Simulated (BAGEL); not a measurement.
# C3H6S (propylene sulfide): HF/6-31G(d) (density fitting with cc-pvqz-jkfit, spherical functions)

What is the energy change on altering one bond length of C3H6S (propylene sulfide) at HF/6-31G* (density fitting with cc-pvqz-jkfit, spherical functions)? 

Program for the calculation: BAGEL 1.2.2.

2 further runs of the same task are left out: 2 set aside as unsound or not needed. Runs told in other sessions of the task aren't counted.

**Measured values to compare with.**

NIST CCCBDB quotes, for the gas: dipole moment 1.95 D.

The results are compared with them further down.

## 1. The molecule

C3H6S: 10 atoms, total charge 0, spin state singlet. As SMILES, `CC1CS1`. The shape is that of a PBE0-D4/def2-TZVP optimisation.

Bond lengths: C1–C2 1.500 Å, C2–C3 1.478 Å, C2–S4 1.812 Å, C3–S4 1.804 Å, C1–H5 1.092 Å, C1–H6 1.092 Å, C1–H7 1.095 Å, C2–H8 1.087 Å, C3–H9 1.085 Å, C3–H10 1.084 Å. Some angles: C1–C2–C3 120.3°, C1–C2–S4 118.6°, C3–C2–S4 65.6°, C2–C3–S4 66.2°, C2–S4–C3 48.2°, C1–C2–H8 115.2°, C3–C2–H8 115.5°, S4–C2–H8 112.5°, C2–C1–H5 111.2°, C2–C1–H6 110.6°.

## 2. A single-point energy at HF/6-31G(d) (density fitting with cc-pvqz-jkfit, spherical functions)

File input.json:

```json
{ "bagel" : [

{
  "title" : "molecule",
  "basis" : "6-31gs.json",
  "df_basis" : "cc-pvqz-jkfit",
  "angstrom" : true,
  "geometry" : [
    { "atom" : "C", "xyz" : [   -0.771860,    0.975470,    0.157190 ] },
    { "atom" : "C", "xyz" : [    0.084710,   -0.040410,   -0.537730 ] },
    { "atom" : "C", "xyz" : [    0.907840,   -0.984260,    0.246900 ] },
    { "atom" : "S", "xyz" : [   -0.485520,   -1.759240,   -0.597550 ] },
    { "atom" : "H", "xyz" : [   -1.605710,    1.286790,   -0.474650 ] },
    { "atom" : "H", "xyz" : [   -1.181030,    0.564280,    1.081900 ] },
    { "atom" : "H", "xyz" : [   -0.181470,    1.864830,    0.400890 ] },
    { "atom" : "H", "xyz" : [    0.518080,    0.286930,   -1.478850 ] },
    { "atom" : "H", "xyz" : [    0.825740,   -0.939040,    1.328110 ] },
    { "atom" : "H", "xyz" : [    1.889220,   -1.255360,   -0.126220 ] }
  ]
},
{ "title" : "hf" },
{ "title" : "print", "file" : "orbitals.molden", "orbitals" : true }

]}
```

The basis set 6-31G* is read from a file made from the Basis Set Exchange's data (not shown).

Command:

```bash
$ BAGEL_NUM_THREADS=1 BAGEL input.json > input.out
```

Output:

```text
* using 1 threads per process

  ===============================================================
  ===============================================================

  *** Geometry ***

  { "atom" : "C", "xyz" : [     -1.458604,      1.843371,      0.297046 ] },
  { "atom" : "C", "xyz" : [      0.160079,     -0.076364,     -1.016162 ] },
  { "atom" : "C", "xyz" : [      1.715569,     -1.859982,      0.466573 ] },
  { "atom" : "S", "xyz" : [     -0.917500,     -3.324482,     -1.129206 ] },
  { "atom" : "H", "xyz" : [     -3.034352,      2.431681,     -0.896959 ] },
  { "atom" : "H", "xyz" : [     -2.231823,      1.066335,      2.044495 ] },
  { "atom" : "H", "xyz" : [     -0.342929,      3.524018,      0.757572 ] },
  { "atom" : "H", "xyz" : [      0.979029,      0.542219,     -2.794621 ] },
  { "atom" : "H", "xyz" : [      1.560422,     -1.774528,      2.509764 ] },
  { "atom" : "H", "xyz" : [      3.570108,     -2.372287,     -0.238521 ] },

  Number of auxiliary basis functions:      772

  Since a DF basis is specified, we compute 2- and 3-index integrals:
    o Being stored without compression. Storage requirement is 0.032 GB

  Number of basis functions:       72
  Number of electrons      :       40

    * METHOD: MOLECULE                             0.85

  *** RHF ***

  === Nuclear Repulsion ===
   161.0009489391

      * DIIS with orbital gradients will be used.

  === RHF iteration (6-31gs.json) ===
      0       -514.50650913          0.01288146           0.12
      1       -514.57533465          0.00399558           0.10
      2       -514.58185004          0.00173919           0.10
      3       -514.58309345          0.00027241           0.10
      4       -514.58313684          0.00008972           0.10
      5       -514.58314259          0.00002192           0.10
      6       -514.58314326          0.00000762           0.10
      7       -514.58314334          0.00000283           0.10
      8       -514.58314335          0.00000085           0.10
      9       -514.58314335          0.00000036           0.10
     10       -514.58314335          0.00000013           0.11
     11       -514.58314335          0.00000005           0.10
     12       -514.58314335          0.00000002           0.10
     13       -514.58314335          0.00000001           0.10
    * SCF iteration converged.

    * Permanent dipole moment:
           (   -0.490144,    -0.761867,    -0.252004) a.u.

    * METHOD: HF                                   1.67

    * METHOD: PRINT                                0.01

  ===============================================================
```

It took 2.8 s on 1 thread of Intel Xeon Platinum 8259CL at 2.50GHz (Skylake/Cascade Lake), shared host; peak memory 0.14 GiB.

## 3. The distorted shape

File input.json:

```json
{ "bagel" : [

{
  "title" : "molecule",
  "basis" : "6-31gs.json",
  "df_basis" : "cc-pvqz-jkfit",
  "angstrom" : true,
  "geometry" : [
    { "atom" : "C", "xyz" : [   -0.948959,    0.708688,    0.084087 ] },
    { "atom" : "C", "xyz" : [   -0.092389,   -0.307192,   -0.610833 ] },
    { "atom" : "C", "xyz" : [    0.730741,   -1.251042,    0.173797 ] },
    { "atom" : "S", "xyz" : [   -0.662619,   -2.026022,   -0.670653 ] },
    { "atom" : "H", "xyz" : [   -1.782809,    1.020008,   -0.547753 ] },
    { "atom" : "H", "xyz" : [   -1.358129,    0.297498,    1.008797 ] },
    { "atom" : "H", "xyz" : [   -0.181470,    1.864830,    0.400890 ] },
    { "atom" : "H", "xyz" : [    0.340981,    0.020148,   -1.551953 ] },
    { "atom" : "H", "xyz" : [    0.648641,   -1.205822,    1.255007 ] },
    { "atom" : "H", "xyz" : [    1.712121,   -1.522142,   -0.199323 ] }
  ]
},
{
  "title" : "hf"
},
{
  "title" : "print",
  "file" : "orbitals.molden",
  "orbitals" : true
}

]}
```

The basis set 6-31G* is read from a file made from the Basis Set Exchange's data (not shown).

Command:

```bash
$ BAGEL_NUM_THREADS=1 BAGEL input.json > input.out
```

Output:

```text
* using 1 threads per process

  ===============================================================
  ===============================================================

  *** Geometry ***

  { "atom" : "C", "xyz" : [     -1.793273,      1.339226,      0.158901 ] },
  { "atom" : "C", "xyz" : [     -0.174590,     -0.580509,     -1.154307 ] },
  { "atom" : "C", "xyz" : [      1.380900,     -2.364127,      0.328429 ] },
  { "atom" : "S", "xyz" : [     -1.252168,     -3.828627,     -1.267350 ] },
  { "atom" : "H", "xyz" : [     -3.369021,      1.927536,     -1.035103 ] },
  { "atom" : "H", "xyz" : [     -2.566492,      0.562190,      1.906350 ] },
  { "atom" : "H", "xyz" : [     -0.342929,      3.524018,      0.757572 ] },
  { "atom" : "H", "xyz" : [      0.644361,      0.038074,     -2.932766 ] },
  { "atom" : "H", "xyz" : [      1.225754,     -2.278673,      2.371620 ] },
  { "atom" : "H", "xyz" : [      3.235440,     -2.876432,     -0.376666 ] },

  Number of auxiliary basis functions:      772

  Since a DF basis is specified, we compute 2- and 3-index integrals:
    o Being stored without compression. Storage requirement is 0.032 GB

  Number of basis functions:       72
  Number of electrons      :       40

    * METHOD: MOLECULE                             0.86

  *** RHF ***

  === Nuclear Repulsion ===
   159.8384524943

      * DIIS with orbital gradients will be used.

  === RHF iteration (6-31gs.json) ===
      0       -514.46503714          0.01269206           0.11
      1       -514.53290074          0.00412134           0.10
      2       -514.53978101          0.00190228           0.10
      3       -514.54126987          0.00025029           0.10
      4       -514.54131154          0.00009501           0.10
      5       -514.54131816          0.00002414           0.10
      6       -514.54131899          0.00000839           0.10
      7       -514.54131908          0.00000325           0.10
      8       -514.54131909          0.00000100           0.10
      9       -514.54131909          0.00000044           0.10
     10       -514.54131909          0.00000016           0.12
     11       -514.54131909          0.00000006           0.10
     12       -514.54131909          0.00000003           0.10
     13       -514.54131909          0.00000001           0.10
     14       -514.54131909          0.00000000           0.10
    * SCF iteration converged.

    * Permanent dipole moment:
           (   -0.429974,    -0.584356,    -0.206785) a.u.

    * METHOD: HF                                   1.81

    * METHOD: PRINT                                0.01

  ===============================================================
```

It took 2.9 s on 1 thread of Intel Xeon Platinum 8259CL at 2.50GHz (Skylake/Cascade Lake), shared host; peak memory 0.14 GiB.

## 4. Outcome

At HF/6-31G* (density fitting with cc-pvqz-jkfit, spherical functions):

```
                                                         quantity          value
                                        first shape: total energy  -514.58314 Eh
                                       first shape: dipole moment         2.39 D
                                         first shape: HOMO energy       -9.26 eV
                                         first shape: LUMO energy        4.51 eV
                                       first shape: HOMO–LUMO gap       13.77 eV
                                    distorted shape: total energy  -514.54132 Eh
                                   distorted shape: dipole moment         1.92 D
                                     distorted shape: HOMO energy       -9.36 eV
                                     distorted shape: LUMO energy        4.24 eV
                                   distorted shape: HOMO–LUMO gap       13.59 eV
energy change with the C1–H7 bond stretched from 1.095 to 1.423 Å       1.138 eV
```

What this shows: With the C1–H7 bond stretched from 1.095 to 1.423 Å the energy rises by 1.14 eV (26 kcal/mol). The first shape isn't relaxed at this level, so the change isn't measured from a minimum. The measured dipole moment is 1.95 D (NIST CCCBDB); the computed value is 0.44 D (23 %) too high.
